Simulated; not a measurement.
System: rock-salt RbF. Method: HSE06-D3(BJ) (plane waves, PAW).

Run with plane-wave cutoff 460 eV, 8×8×8 k mesh, Fermi–Dirac smearing 0.01 eV, scalar-relativistic PAW data made under PBE.

Response to compression and expansion:

```tsv
V (Å³/atom)	P (GPa)	direct gap at Γ (eV)	smallest gap on the k mesh (eV)
20.570	1.94	8.248	7.989
21.111	0.94	8.099	7.881
21.652	0.07	7.957	7.776
22.175	-0.65	7.827	7.678
22.735	-1.32	7.695	7.577
```

The fundamental gap (7.77 eV at the equilibrium volume, on the SCF mesh) lies elsewhere than Γ–Γ.

Measured, for comparison: band gap 10.3 eV (temperature not stated, no zero-point or thermal correction; as tabulated in Aguado et al. (1998), arXiv:cond-mat/9809176).

Spin–orbit coupling is not included.

The program is an electronic-structure code.
